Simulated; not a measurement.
# CN (doublet): B2PLYP, RPA-PBE over a scan of the distance N1–C2, 6-31G

How well do these functionals follow the top wave-function level for CN (doublet) over a scan of the distance N1–C2?

Program: an electronic-structure code, Gaussian basis. Level of theory: 6-31G, all electrons in the functionals, frozen cores in the correlation of double hybrids and RPA. These are calculated values, not measurements.

To be run: B2PLYP, RPA-PBE, at 0.948 Å; 1.040 Å; 1.160 Å; 1.273 Å; 1.416 Å; 1.578 Å; 1.855 Å; 2.125 Å; 2.580 Å; 3.071 Å; 3.912 Å.

27 further runs of the same task are left out: 7 for a known fault of the program, 17 that didn't finish, 3 set aside as unsound or not needed.

## 1. The geometry

The geometry derives from a PBE0/def2-TZVP stationary point (not a proven minimum). One bond is set to the value named and the two fragments are kept rigid.

2 atoms, charge 0, spin multiplicity 2.

Atoms are counted from 1 here; the program's logs count them from 0.

Bond lengths: N1–C2 1.160 Å.

No dispersion term is added.

The geometry shown and the zero of energy belong to the point 1.160 Å. The yardstick, FCI, and other wave-function levels (R restricted, U unrestricted, valence and pair active spaces) come from earlier runs.

## 2. B2PLYP, 0.948 Å

Input file in.yaml:

```yaml
crystal:
  periodic: [false, false, false]
  atoms:
    - {symbol: N, position_ang: [0.000000, 0.000000, 0.000000]}
    - {symbol: C, position_ang: [0.000000, 0.000000, 0.948000]}
basis:
  gaussian: {orbitals: 6-31G}
magnetization: {spin_polarized: true, initial_magnetization: 1}
hamiltonian: {xc: {name: B2PLYP}}
correlation: {electrons: outside_noble_gas}
```

Started as:

```bash
$ dft run in.yaml --threads 1 --pin off --events-out ev --progress --plain --max-ram 2393MiB
```

Output:

```text
Functional definition: B2PLYP
  name "B2PLYP"
  cite "Grimme, J. Chem. Phys. 124, 034108 (2006) doi:10.1063/1.2148954"
  cite "Becke, Phys. Rev. A 38, 3098 (1988) doi:10.1103/PhysRevA.38.3098"
  cite "Lee, Yang & Parr, Phys. Rev. B 37, 785 (1988) doi:10.1103/PhysRevB.37.785"
  parameter a = 0.53
  parameter c = 0.27
  exchange = (1 - a)*b88_x + a*exact_x
  correlation = (1 - c)*lyp_c + c*(mp2_os + mp2_ss)
259 factors; integrals over basis functions are off by at most 1.4e-4 eV
mean field evaluation 1: about -2509.3374 eV, gradient 2.6e1 eV
mean field evaluation 2: about -2509.3485 eV, gradient 2.6e1 eV
mean field evaluation 4: about -2511.9654 eV, gradient 4.2e0 eV
mean field evaluation 8: about -2512.1749 eV, gradient 1.5e-1 eV
mean field evaluation 16: about -2512.1743 eV, gradient 1.3e-5 eV
a density is far from that of the atoms, so the factors are made again for it
278 factors; integrals over basis functions are off by at most 2.7e-5 eV
mean field evaluation 32: about -2512.1741 eV, gradient 1.5e-1 eV
mean field -2512.17434939 eV, -92.3207045272 hartree, gradient 5.4e-7 eV, S^2 0.765077; 1 other end points of the search recorded, 0 dependent functions left out
2 core orbitals not correlated: weight in the atoms' cores, before any rotation towards them, 1.000 or more for the frozen orbitals, at most 0.000 for the correlated occupied ones
reference -2512.17441025 eV, -92.3207067637 hartree; 5, 4 occupied and 11, 12 virtual orbitals, 278 factors
second order -5.30860566 eV of doubles, -0.00000000 eV of singles
Total energy: -2513.60773378 eV, -92.3733804319 hartree
```

Run time: 0.69 s. Hardware: 1 thread of Arm Neoverse V1, shared host.

From the report: ⟨S²⟩ of the determinant 0.765 (pure doublet: 0.75).

## 3. B2PLYP, 1.040 Å

in.yaml: that of step 2 with these lines changed.

```diff
@@ -4,3 +4,3 @@
     - {symbol: N, position_ang: [0.000000, 0.000000, 0.000000]}
-    - {symbol: C, position_ang: [0.000000, 0.000000, 0.948000]}
+    - {symbol: C, position_ang: [0.000000, 0.000000, 1.040000]}
 basis:
```

Same command.

Output, shortened:

```text
Functional definition: B2PLYP
  name "B2PLYP"
  cite "Grimme, J. Chem. Phys. 124, 034108 (2006) doi:10.1063/1.2148954"
  cite "Becke, Phys. Rev. A 38, 3098 (1988) doi:10.1103/PhysRevA.38.3098"
  cite "Lee, Yang & Parr, Phys. Rev. B 37, 785 (1988) doi:10.1103/PhysRevB.37.785"
[...]
259 factors; integrals over basis functions are off by at most 1.7e-4 eV
[...]
a density is far from that of the atoms, so the factors are made again for it
280 factors; integrals over basis functions are off by at most 3.2e-5 eV
[...]
mean field -2515.65887433 eV, -92.4487584567 hartree, gradient 1.9e-6 eV, S^2 0.774541; 1 other end points of the search recorded, 0 dependent functions left out
2 core orbitals not correlated: weight in the atoms' cores, before any rotation towards them, 1.000 or more for the frozen orbitals, at most 0.000 for the correlated occupied ones
reference -2515.65893795 eV, -92.4487607949 hartree; 5, 4 occupied and 11, 12 virtual orbitals, 280 factors
second order -6.18242167 eV of doubles, -0.00000000 eV of singles
Total energy: -2517.32819180 eV, -92.5101047424 hartree
```

Wall time 0.69 s (1 thread of Arm Neoverse V1, shared host).

From the report: ⟨S²⟩ of the determinant 0.775 (pure doublet: 0.75).

## 4. B2PLYP, 1.160 Å

in.yaml: that of step 3 with these lines changed.

```diff
@@ -4,3 +4,3 @@
     - {symbol: N, position_ang: [0.000000, 0.000000, 0.000000]}
-    - {symbol: C, position_ang: [0.000000, 0.000000, 1.040000]}
+    - {symbol: C, position_ang: [0.000000, 0.000000, 1.160084]}
 basis:
```

The command is unchanged.

Output, shortened:

```text
Functional definition: B2PLYP
  name "B2PLYP"
  cite "Grimme, J. Chem. Phys. 124, 034108 (2006) doi:10.1063/1.2148954"
  cite "Becke, Phys. Rev. A 38, 3098 (1988) doi:10.1103/PhysRevA.38.3098"
  cite "Lee, Yang & Parr, Phys. Rev. B 37, 785 (1988) doi:10.1103/PhysRevB.37.785"
[...]
259 factors; integrals over basis functions are off by at most 1.9e-4 eV
[...]
a density is far from that of the atoms, so the factors are made again for it
276 factors; integrals over basis functions are off by at most 4.6e-5 eV
[...]
mean field -2516.98947286 eV, -92.4976570508 hartree, gradient 1.0e-6 eV, S^2 0.801924; 3 other end points of the search recorded, 0 dependent functions left out
2 core orbitals not correlated: weight in the atoms' cores, before any rotation towards them, 1.000 or more for the frozen orbitals, at most 0.000 for the correlated occupied ones
reference -2516.98954041 eV, -92.4976595334 hartree; 5, 4 occupied and 11, 12 virtual orbitals, 276 factors
second order -7.43858896 eV of doubles, -0.00000000 eV of singles
Total energy: -2518.99795943 eV, -92.5714675711 hartree
```

Run time: 0.84 s. Hardware: 1 thread of Arm Neoverse V1, shared host.

From the report: ⟨S²⟩ of the determinant 0.802 (pure doublet: 0.75).

## 5. B2PLYP, 1.273 Å

in.yaml: that of step 4 with these lines changed.

```diff
@@ -4,3 +4,3 @@
     - {symbol: N, position_ang: [0.000000, 0.000000, 0.000000]}
-    - {symbol: C, position_ang: [0.000000, 0.000000, 1.160084]}
+    - {symbol: C, position_ang: [0.000000, 0.000000, 1.273000]}
 basis:
```

Launched as before.

Output, shortened:

```text
Functional definition: B2PLYP
  name "B2PLYP"
  cite "Grimme, J. Chem. Phys. 124, 034108 (2006) doi:10.1063/1.2148954"
  cite "Becke, Phys. Rev. A 38, 3098 (1988) doi:10.1103/PhysRevA.38.3098"
  cite "Lee, Yang & Parr, Phys. Rev. B 37, 785 (1988) doi:10.1103/PhysRevB.37.785"
[...]
259 factors; integrals over basis functions are off by at most 2.0e-4 eV
[...]
mean field -2516.55540541 eV, -92.4817053662 hartree, gradient 2.3e-6 eV, S^2 0.904880; 4 other end points of the search recorded, 0 dependent functions left out
2 core orbitals not correlated: weight in the atoms' cores, before any rotation towards them, 1.000 or more for the frozen orbitals, at most 0.000 for the correlated occupied ones
reference -2516.55547658 eV, -92.4817079817 hartree; 5, 4 occupied and 11, 12 virtual orbitals, 259 factors
second order -8.25410262 eV of doubles, -0.00000000 eV of singles
Total energy: -2518.78408429 eV, -92.5636078044 hartree
```

It took 0.6 s on 1 thread of Arm Neoverse V1, shared host.

From the report: ⟨S²⟩ of the determinant 0.905 (pure doublet: 0.75).

From 1.160 Å: +0.214 eV.

## 6. B2PLYP, 1.416 Å

in.yaml: that of step 5 with these lines changed.

```diff
@@ -4,3 +4,3 @@
     - {symbol: N, position_ang: [0.000000, 0.000000, 0.000000]}
-    - {symbol: C, position_ang: [0.000000, 0.000000, 1.273000]}
+    - {symbol: C, position_ang: [0.000000, 0.000000, 1.416000]}
 basis:
```

Same command.

Output, shortened:

```text
Functional definition: B2PLYP
  name "B2PLYP"
  cite "Grimme, J. Chem. Phys. 124, 034108 (2006) doi:10.1063/1.2148954"
  cite "Becke, Phys. Rev. A 38, 3098 (1988) doi:10.1103/PhysRevA.38.3098"
  cite "Lee, Yang & Parr, Phys. Rev. B 37, 785 (1988) doi:10.1103/PhysRevB.37.785"
[...]
259 factors; integrals over basis functions are off by at most 2.0e-4 eV
[...]
mean field -2515.34915858 eV, -92.4373766130 hartree, gradient 1.9e-6 eV, S^2 0.923391; 8 other end points of the search recorded, 0 dependent functions left out
2 core orbitals not correlated: weight in the atoms' cores, before any rotation towards them, 1.000 or more for the frozen orbitals, at most 0.000 for the correlated occupied ones
reference -2515.34923178 eV, -92.4373793028 hartree; 5, 4 occupied and 11, 12 virtual orbitals, 259 factors
second order -6.57134720 eV of doubles, -0.00000000 eV of singles
Total energy: -2517.12349552 eV, -92.5025822928 hartree
```

It took 1.4 s on 1 thread of Arm Neoverse V1, shared host.

From the report: ⟨S²⟩ of the determinant 0.923 (pure doublet: 0.75).

From 1.160 Å: +1.874 eV.

## 7. B2PLYP, 1.578 Å

in.yaml: that of step 6 with these lines changed.

```diff
@@ -4,3 +4,3 @@
     - {symbol: N, position_ang: [0.000000, 0.000000, 0.000000]}
-    - {symbol: C, position_ang: [0.000000, 0.000000, 1.416000]}
+    - {symbol: C, position_ang: [0.000000, 0.000000, 1.578000]}
 basis:
```

The command is unchanged.

Output, shortened:

```text
Functional definition: B2PLYP
  name "B2PLYP"
  cite "Grimme, J. Chem. Phys. 124, 034108 (2006) doi:10.1063/1.2148954"
  cite "Becke, Phys. Rev. A 38, 3098 (1988) doi:10.1103/PhysRevA.38.3098"
  cite "Lee, Yang & Parr, Phys. Rev. B 37, 785 (1988) doi:10.1103/PhysRevB.37.785"
[...]
259 factors; integrals over basis functions are off by at most 2.0e-4 eV
[...]
mean field -2514.12882827 eV, -92.3925303012 hartree, gradient 2.1e-6 eV, S^2 1.296442; 8 other end points of the search recorded, 0 dependent functions left out
2 core orbitals not correlated: weight in the atoms' cores, before any rotation towards them, 1.000 or more for the frozen orbitals, at most 0.000 for the correlated occupied ones
reference -2514.12890723 eV, -92.3925332028 hartree; 5, 4 occupied and 11, 12 virtual orbitals, 259 factors
second order -5.25803173 eV of doubles, -0.00000000 eV of singles
Total energy: -2515.54857579 eV, -92.4447050604 hartree
```

Wall time 1.7 s (1 thread of Arm Neoverse V1, shared host).

From the report: ⟨S²⟩ of the determinant 1.296 (pure doublet: 0.75). The determinant is far from a pure spin state, so its energy mixes those of several spin states (harmless only where they are near-degenerate, as at dissociation).

From 1.160 Å: +3.449 eV.

## 8. B2PLYP, 1.855 Å

in.yaml: that of step 7 with these lines changed.

```diff
@@ -4,3 +4,3 @@
     - {symbol: N, position_ang: [0.000000, 0.000000, 0.000000]}
-    - {symbol: C, position_ang: [0.000000, 0.000000, 1.578000]}
+    - {symbol: C, position_ang: [0.000000, 0.000000, 1.855000]}
 basis:
```

Same command.

Output, shortened:

```text
Functional definition: B2PLYP
  name "B2PLYP"
  cite "Grimme, J. Chem. Phys. 124, 034108 (2006) doi:10.1063/1.2148954"
  cite "Becke, Phys. Rev. A 38, 3098 (1988) doi:10.1103/PhysRevA.38.3098"
  cite "Lee, Yang & Parr, Phys. Rev. B 37, 785 (1988) doi:10.1103/PhysRevB.37.785"
[...]
259 factors; integrals over basis functions are off by at most 1.8e-4 eV
[...]
mean field -2512.73915885 eV, -92.3414608920 hartree, gradient 7.9e-6 eV, S^2 1.760919; 8 other end points of the search recorded, 0 dependent functions left out
2 core orbitals not correlated: weight in the atoms' cores, before any rotation towards them, 1.000 or more for the frozen orbitals, at most 0.000 for the correlated occupied ones
reference -2512.73924380 eV, -92.3414640140 hartree; 5, 4 occupied and 11, 12 virtual orbitals, 259 factors
second order -3.89523776 eV of doubles, -0.00000000 eV of singles
Total energy: -2513.79095800 eV, -92.3801137977 hartree
```

It took 1.8 s on 1 thread of Arm Neoverse V1, shared host.

From the report: ⟨S²⟩ of the determinant 1.761 (pure doublet: 0.75). The determinant is far from a pure spin state, so its energy mixes those of several spin states (harmless only where they are near-degenerate, as at dissociation).

From 1.160 Å: +5.207 eV.

## 9. B2PLYP, 2.125 Å

in.yaml: that of step 8 with these lines changed.

```diff
@@ -4,3 +4,3 @@
     - {symbol: N, position_ang: [0.000000, 0.000000, 0.000000]}
-    - {symbol: C, position_ang: [0.000000, 0.000000, 1.855000]}
+    - {symbol: C, position_ang: [0.000000, 0.000000, 2.125000]}
 basis:
```

Same command.

Output, shortened:

```text
Functional definition: B2PLYP
  name "B2PLYP"
  cite "Grimme, J. Chem. Phys. 124, 034108 (2006) doi:10.1063/1.2148954"
  cite "Becke, Phys. Rev. A 38, 3098 (1988) doi:10.1103/PhysRevA.38.3098"
  cite "Lee, Yang & Parr, Phys. Rev. B 37, 785 (1988) doi:10.1103/PhysRevB.37.785"
[...]
259 factors; integrals over basis functions are off by at most 1.1e-4 eV
[...]
mean field -2512.19361245 eV, -92.3214124316 hartree, gradient 7.3e-6 eV, S^2 2.262970; 3 other end points of the search recorded, 0 dependent functions left out
2 core orbitals not correlated: weight in the atoms' cores, before any rotation towards them, 1.000 or more for the frozen orbitals, at most 0.000 for the correlated occupied ones
reference -2512.19370049 eV, -92.3214156671 hartree; 5, 4 occupied and 11, 12 virtual orbitals, 259 factors
second order -2.59410316 eV of doubles, -0.00000000 eV of singles
Total energy: -2512.89410835 eV, -92.3471551809 hartree
```

It took 0.75 s on 1 thread of Arm Neoverse V1, shared host.

From the report: ⟨S²⟩ of the determinant 2.263 (pure doublet: 0.75). The determinant is far from a pure spin state, so its energy mixes those of several spin states (harmless only where they are near-degenerate, as at dissociation).

From 1.160 Å: +6.104 eV.

## 10. B2PLYP, 2.580 Å

in.yaml: that of step 9 with these lines changed.

```diff
@@ -4,3 +4,3 @@
     - {symbol: N, position_ang: [0.000000, 0.000000, 0.000000]}
-    - {symbol: C, position_ang: [0.000000, 0.000000, 2.125000]}
+    - {symbol: C, position_ang: [0.000000, 0.000000, 2.580000]}
 basis:
```

Same command.

Output, shortened:

```text
Functional definition: B2PLYP
  name "B2PLYP"
  cite "Grimme, J. Chem. Phys. 124, 034108 (2006) doi:10.1063/1.2148954"
  cite "Becke, Phys. Rev. A 38, 3098 (1988) doi:10.1103/PhysRevA.38.3098"
  cite "Lee, Yang & Parr, Phys. Rev. B 37, 785 (1988) doi:10.1103/PhysRevB.37.785"
[...]
259 factors; integrals over basis functions are off by at most 2.1e-4 eV
[...]
mean field -2511.98988061 eV, -92.3139254246 hartree, gradient 5.0e-6 eV, S^2 2.624020; 3 other end points of the search recorded, 0 dependent functions left out
2 core orbitals not correlated: weight in the atoms' cores, before any rotation towards them, 1.000 or more for the frozen orbitals, at most 0.000 for the correlated occupied ones
reference -2511.98997208 eV, -92.3139287859 hartree; 5, 4 occupied and 11, 12 virtual orbitals, 259 factors
second order -1.88753579 eV of doubles, -0.00000000 eV of singles
Total energy: -2512.49960674 eV, -92.3326575143 hartree
```

It took 0.78 s on 1 thread of Arm Neoverse V1, shared host.

From the report: ⟨S²⟩ of the determinant 2.624 (pure doublet: 0.75). The determinant is far from a pure spin state, so its energy mixes those of several spin states (harmless only where they are near-degenerate, as at dissociation).

From 1.160 Å: +6.498 eV.

## 11. B2PLYP, 3.071 Å

in.yaml: that of step 10 with these lines changed.

```diff
@@ -4,3 +4,3 @@
     - {symbol: N, position_ang: [0.000000, 0.000000, 0.000000]}
-    - {symbol: C, position_ang: [0.000000, 0.000000, 2.580000]}
+    - {symbol: C, position_ang: [0.000000, 0.000000, 3.071000]}
 basis:
```

Same command.

Output, shortened:

```text
Functional definition: B2PLYP
  name "B2PLYP"
  cite "Grimme, J. Chem. Phys. 124, 034108 (2006) doi:10.1063/1.2148954"
  cite "Becke, Phys. Rev. A 38, 3098 (1988) doi:10.1103/PhysRevA.38.3098"
  cite "Lee, Yang & Parr, Phys. Rev. B 37, 785 (1988) doi:10.1103/PhysRevB.37.785"
[...]
259 factors; integrals over basis functions are off by at most 2.0e-4 eV
[...]
mean field -2511.93290069 eV, -92.3118314509 hartree, gradient 2.0e-6 eV, S^2 2.723067; 2 other end points of the search recorded, 0 dependent functions left out
2 core orbitals not correlated: weight in the atoms' cores, before any rotation towards them, 1.000 or more for the frozen orbitals, at most 0.000 for the correlated occupied ones
reference -2511.93299602 eV, -92.3118349544 hartree; 5, 4 occupied and 11, 12 virtual orbitals, 259 factors
second order -1.73706841 eV of doubles, -0.00000000 eV of singles
Total energy: -2512.40200449 eV, -92.3290706978 hartree
```

Wall time 0.69 s (1 thread of Arm Neoverse V1, shared host).

From the report: ⟨S²⟩ of the determinant 2.723 (pure doublet: 0.75). The determinant is far from a pure spin state, so its energy mixes those of several spin states (harmless only where they are near-degenerate, as at dissociation).

From 1.160 Å: +6.596 eV.

## 12. B2PLYP, 3.912 Å

in.yaml: that of step 11 with these lines changed.

```diff
@@ -4,3 +4,3 @@
     - {symbol: N, position_ang: [0.000000, 0.000000, 0.000000]}
-    - {symbol: C, position_ang: [0.000000, 0.000000, 3.071000]}
+    - {symbol: C, position_ang: [0.000000, 0.000000, 3.912000]}
 basis:
```

The command is unchanged.

Output, shortened:

```text
Functional definition: B2PLYP
  name "B2PLYP"
  cite "Grimme, J. Chem. Phys. 124, 034108 (2006) doi:10.1063/1.2148954"
  cite "Becke, Phys. Rev. A 38, 3098 (1988) doi:10.1103/PhysRevA.38.3098"
  cite "Lee, Yang & Parr, Phys. Rev. B 37, 785 (1988) doi:10.1103/PhysRevB.37.785"
[...]
259 factors; integrals over basis functions are off by at most 3.0e-4 eV
[...]
mean field -2511.89697161 eV, -92.3105110817 hartree, gradient 5.3e-10 eV, S^2 2.752044; 3 other end points of the search recorded, 0 dependent functions left out
2 core orbitals not correlated: weight in the atoms' cores, before any rotation towards them, 1.000 or more for the frozen orbitals, at most 0.000 for the correlated occupied ones
reference -2511.89707488 eV, -92.3105148768 hartree; 5, 4 occupied and 11, 12 virtual orbitals, 259 factors
second order -1.69368810 eV of doubles, -0.00000000 eV of singles
Total energy: -2512.35437066 eV, -92.3273201870 hartree
```

Wall time 2.9 s (1 thread of Arm Neoverse V1, shared host).

From the report: ⟨S²⟩ of the determinant 2.752 (pure doublet: 0.75). The determinant is far from a pure spin state, so its energy mixes those of several spin states (harmless only where they are near-degenerate, as at dissociation).

From 1.160 Å: +6.644 eV.

## 13. RPA-PBE, 0.948 Å

Input file in.yaml:

```yaml
crystal:
  periodic: [false, false, false]
  atoms:
    - {symbol: N, position_ang: [0.000000, 0.000000, 0.000000]}
    - {symbol: C, position_ang: [0.000000, 0.000000, 0.948000]}
basis:
  gaussian: {orbitals: 6-31G}
magnetization: {spin_polarized: true, initial_magnetization: 1}
hamiltonian: {xc: {name: PBE}}
correlation: {method: rpa, electrons: outside_noble_gas}
```

Launched as before.

Output, shortened:

```text
Functional definition: PBE
  name "PBE"
  cite "Perdew, Burke & Ernzerhof, Phys. Rev. Lett. 77, 3865 (1996) doi:10.1103/PhysRevLett.77.3865"
  parent pbe
[...]
259 factors; integrals over basis functions are off by at most 1.4e-4 eV
[...]
a density is far from that of the atoms, so the factors are made again for it
278 factors; integrals over basis functions are off by at most 2.7e-5 eV
[...]
mean field -2513.63439764 eV, -92.3743603108 hartree, gradient 6.8e-7 eV, S^2 0.753479; 3 other end points of the search recorded, 0 dependent functions left out
2 core orbitals not correlated: weight in the atoms' cores, before any rotation towards them, 1.000 or more for the frozen orbitals, at most 0.000 for the correlated occupied ones
reference -2502.32980953 eV, -91.9589243602 hartree; 5, 4 occupied and 11, 12 virtual orbitals, 278 factors
Total energy: -2509.35599817 eV, -92.2171320300 hartree
```

It took 1.1 s on 1 thread of Arm Neoverse V1, shared host.

From the report: ⟨S²⟩ of the determinant 0.753 (pure doublet: 0.75).

## 14. RPA-PBE, 1.040 Å

in.yaml: that of step 13 with these lines changed.

```diff
@@ -4,3 +4,3 @@
     - {symbol: N, position_ang: [0.000000, 0.000000, 0.000000]}
-    - {symbol: C, position_ang: [0.000000, 0.000000, 0.948000]}
+    - {symbol: C, position_ang: [0.000000, 0.000000, 1.040000]}
 basis:
```

Same command.

Output, shortened:

```text
Functional definition: PBE
  name "PBE"
  cite "Perdew, Burke & Ernzerhof, Phys. Rev. Lett. 77, 3865 (1996) doi:10.1103/PhysRevLett.77.3865"
  parent pbe
[...]
259 factors; integrals over basis functions are off by at most 1.7e-4 eV
[...]
a density is far from that of the atoms, so the factors are made again for it
280 factors; integrals over basis functions are off by at most 3.2e-5 eV
[...]
mean field -2517.41721661 eV, -92.5133763436 hartree, gradient 3.1e-6 eV, S^2 0.753856; 2 other end points of the search recorded, 0 dependent functions left out
2 core orbitals not correlated: weight in the atoms' cores, before any rotation towards them, 1.000 or more for the frozen orbitals, at most 0.000 for the correlated occupied ones
reference -2505.63443676 eV, -92.0803671710 hartree; 5, 4 occupied and 11, 12 virtual orbitals, 280 factors
Total energy: -2513.33788612 eV, -92.3634637131 hartree
```

It took 0.88 s on 1 thread of Arm Neoverse V1, shared host.

From the report: ⟨S²⟩ of the determinant 0.754 (pure doublet: 0.75).

(Continued in part 2 of 2.)
